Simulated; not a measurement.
According to DFT-r²SCAN with PAW potentials, C in the diamond structure (Fd-3m) relaxes to a = 3.560 Å. C has 4 nearest neighbours from 1.54 Å (tetrahedral).

It is gapped at this level: 4.36 eV (indirect). The valence maximum lies at Γ and the conduction minimum on the Γ–X line, 72 % of the way from Γ (6 equivalent valleys).

Measured, for comparison: gap (eV) 5.48 [0 K or low temperature; as given in arXiv:1206.3780] against 4.36; a (Å) 3.553 [static lattice; 0 K; as given in Daniel Mejia-Rodriguez, S. B. Trickey, Physical review. B. (2018), arXiv:1807.09216] against 3.560. The calculation is for a static lattice.

The r²SCAN relaxation kept the symmetry of its start.

Potentials: the later of the program's two PAW sets.
